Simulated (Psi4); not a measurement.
**CH6Si (methylsilane): HSE06/def2-TZVP**

What is the energy change on altering one bond length of CH6Si (methylsilane) at HSE06/def2-TZVP? 

The calculation is run with Psi4 1.11.

2 further runs of the same task are left out: 2 that didn't finish.

**Experimental background.**

From NIST CCCBDB, for the gas: dipole moment 0.74 D.

The results are compared with them further down.

## (1) The system as given

The species is CH6Si (8 atoms), meant as a singlet with charge 0. SMILES: `C[SiH3]`. The shape is that of a PBE0-D4/def2-TZVP optimisation.

Bond lengths: C1–Si2 1.871 Å, C1–H3 1.092 Å, C1–H4 1.092 Å, C1–H5 1.092 Å, Si2–H6 1.488 Å, Si2–H7 1.488 Å, Si2–H8 1.488 Å. Some angles: C1–Si2–H6 110.7°, C1–Si2–H7 110.7°, C1–Si2–H8 110.7°, Si2–C1–H3 110.8°, Si2–C1–H4 110.8°, Si2–C1–H5 110.8°, H6–Si2–H7 108.2°, H6–Si2–H8 108.2°, H7–Si2–H8 108.2°, H3–C1–H4 108.1°.

## (2) The energy at HSE06/def2-TZVP

Contents of run.py:

```python
import psi4

psi4.set_memory('2200 MB')
psi4.set_num_threads(1)
psi4.set_output_file('ch6si.out', False)

molecule = psi4.geometry("""
C     -0.181500     0.239740    -0.940300
Si     0.162420    -0.214550     0.841500
H     -1.240470     0.112510    -1.175580
H      0.395470    -0.391420    -1.619800
H      0.086600     1.280720    -1.133860
H     -0.624960     0.646220     1.765390
H      1.605560    -0.040010     1.159870
H     -0.203110    -1.633210     1.102780
units angstrom
symmetry c1
""")

options = {'basis': 'def2-TZVP', 'puream': True, 'e_convergence': 1e-09, 'd_convergence': 1e-08, 'scf_type': 'pk', 'dft_radial_points': 99, 'dft_spherical_points': 590}
psi4.set_options(options)

e_tot, wfn = psi4.energy('hse06', return_wfn=True)
psi4.oeprop(wfn, 'QUADRUPOLE', 'MAYER_INDICES', 'LOWDIN_CHARGES', title='HSE06')
print('E =', round(e_tot, 9))
```

Run with:

```bash
$ python run.py
```

ch6si.out, shortened:

```text
[...]
  Running in c1 symmetry.
[...]
  Nuclear repulsion =   62.848655984179004
[...]
  Multiplicity = 1
[...]
  Nalpha       = 13
  Nbeta        = 13
[...]
    Number of basis functions: 104
[...]
   @RKS iter   1:  -330.79564605426862   -2.48279e-01   7.28044e-03 DIIS/ADIIS
[...]
   @RKS iter  10:  -331.06885605720265   -3.97904e-12   1.93289e-09 DIIS
[...]
    Orbital Energies [Eh]
    ---------------------
    Doubly Occupied:
       1A    -66.221695     2A    -10.196040     3A     -5.297185
       4A     -3.630553     5A     -3.630553     6A     -3.630017
       7A     -0.708724     8A     -0.517493     9A     -0.411632
      10A     -0.411631    11A     -0.328629    12A     -0.328628
      13A     -0.324287
[...]
  @RKS Final Energy:  -331.06885605720265
   => Energetics <=
    Nuclear Repulsion Energy =             62.8486559841790040
    One-Electron Energy =                -580.8726111505795870
    Two-Electron Energy =                 208.8571537637554059
    DFT Exchange-Correlation Energy =     -21.9020546545574852
    Empirical Dispersion Energy =           0.0000000000000000
    VV10 Nonlocal Energy =                  0.0000000000000000
    Total Energy =                       -331.0688560572027086
[...]
 Multipole Moments:
 ------------------------------------------------------------------------------------
     Multipole            Electronic (a.u.)      Nuclear  (a.u.)        Total (a.u.)
 ------------------------------------------------------------------------------------
 L = 1.  Multiply by 2.5417464519 to convert [e a0] to [Debye]
 Dipole X            :          0.2110048           -0.2712066           -0.0602018
 Dipole Y            :         -0.2787760            0.3582950            0.0795191
 Dipole Z            :          1.0934154           -1.4052898           -0.3118744
 Magnitude           :                                                    0.3274342
 L = 2.  Multiply by 1.3450342976 to convert [e a0^2] to [Debye ang]
 Quadrupole XX       :        -35.7378298           18.6564250          -17.0814048
 Quadrupole XY       :          3.5657414           -3.5573690            0.0083724
[...]
```

On the terminal:

```text
E = -331.068856057
```

Wall time 59 s (1 thread of Intel Xeon Platinum 8259CL at 2.50GHz (Skylake/Cascade Lake), shared host); peak memory 1.2 GiB.

## (3) The distorted shape

Contents of job.dat:

```
memory 2.2 GB

molecule system {
  0 1
  C     -0.456629     0.603163    -2.365704
  Si     0.162420    -0.214550     0.841500
  H     -1.515599     0.475933    -2.600984
  H      0.120341    -0.027997    -3.045204
  H     -0.188529     1.644143    -2.559264
  H     -0.624960     0.646220     1.765390
  H      1.605560    -0.040010     1.159870
  H     -0.203110    -1.633210     1.102780
  symmetry c1
  no_reorient
  no_com
}

set globals {
  basis                def2-TZVP
  puream               true
  e_convergence        1e-09
  d_convergence        1e-08
  scf_type             pk
  dft_radial_points    99
  dft_spherical_points 590
}

energy_value, wavefunction = energy("hse06", return_wfn=True)
oeprop(wavefunction, "LOWDIN_CHARGES", "QUADRUPOLE", "DIPOLE")
```

Run with:

```bash
$ psi4 job.dat job.out -n 1
```

job.out, shortened:

```text
[...]
  Running in c1 symmetry.
[...]
  Nuclear repulsion =   47.463556440620991
[...]
  Multiplicity = 1
[...]
  Nalpha       = 13
  Nbeta        = 13
[...]
    Number of basis functions: 104
[...]
   @RKS iter   1:  -330.43943483854918   -3.34657e-01   8.40612e-03 DIIS/ADIIS
[...]
   @RKS iter  13:  -330.91973344471529   -4.88853e-12   4.53469e-10 DIIS
[...]
    Orbital Energies [Eh]
    ---------------------
    Doubly Occupied:
       1A    -66.270773     2A    -10.228157     3A     -5.341326
       4A     -3.676615     5A     -3.673422     6A     -3.673422
       7A     -0.673645     8A     -0.538458     9A     -0.389532
      10A     -0.389530    11A     -0.356574    12A     -0.356573
      13A     -0.223405
[...]
  @RKS Final Energy:  -330.91973344471529
   => Energetics <=
    Nuclear Repulsion Energy =             47.4635564406209909
    One-Electron Energy =                -549.5961156678429234
    Two-Electron Energy =                 192.9659006602790328
    DFT Exchange-Correlation Energy =     -21.7530748777723915
    Empirical Dispersion Energy =           0.0000000000000000
    VV10 Nonlocal Energy =                  0.0000000000000000
    Total Energy =                       -330.9197334447152912
[...]
 Multipole Moments:
 ------------------------------------------------------------------------------------
     Multipole            Electronic (a.u.)      Nuclear  (a.u.)        Total (a.u.)
 ------------------------------------------------------------------------------------
 L = 1.  Multiply by 2.5417464519 to convert [e a0] to [Debye]
 Dipole X            :          2.4274107           -2.4040926            0.0233181
 Dipole Y            :         -3.2062125            3.1754145           -0.0307979
 Dipole Z            :         12.5752884          -12.4544970            0.1207914
 Magnitude           :                                                    0.1268180
 L = 2.  Multiply by 1.3450342976 to convert [e a0^2] to [Debye ang]
 Quadrupole XX       :        -42.3430605           24.9156797          -17.4273808
 Quadrupole XY       :         11.7554313          -11.8253365           -0.0699052
[...]
```

Run time: 70 s. Hardware: 1 thread of Intel Xeon Platinum 8259CL at 2.50GHz (Skylake/Cascade Lake), shared host; peak memory 1.1 GiB.

## (4) Outcome

Level: HSE06/def2-TZVP.

| quantity | value |
| --- | --- |
| first shape: total energy | -331.06886 Eh |
| first shape: dipole moment | 0.83 D |
| first shape: HOMO energy | -8.82 eV |
| first shape: LUMO energy | 0.32 eV |
| first shape: HOMO–LUMO gap | 9.15 eV |
| distorted shape: total energy | -330.91973 Eh |
| distorted shape: dipole moment | 0.32 D |
| distorted shape: HOMO energy | -6.08 eV |
| distorted shape: LUMO energy | -3.42 eV |
| distorted shape: HOMO–LUMO gap | 2.66 eV |
| energy change with the C1–Si2 bond stretched from 1.871 to 3.367 Å | 4.058 eV |

In words: One bond (distorted shape) is far stretched, which a spin-restricted single reference describes badly; a broken-symmetry solution may lie lower. With the C1–Si2 bond stretched from 1.871 to 3.367 Å the energy rises by 4.06 eV (392 kJ/mol). The first shape isn't relaxed at this level, so the change isn't measured from a minimum. A restricted reference can't describe the breaking bond well at this length. The measured dipole moment is 0.74 D (NIST CCCBDB); the computed value is 0.09 D (12 %) too high.
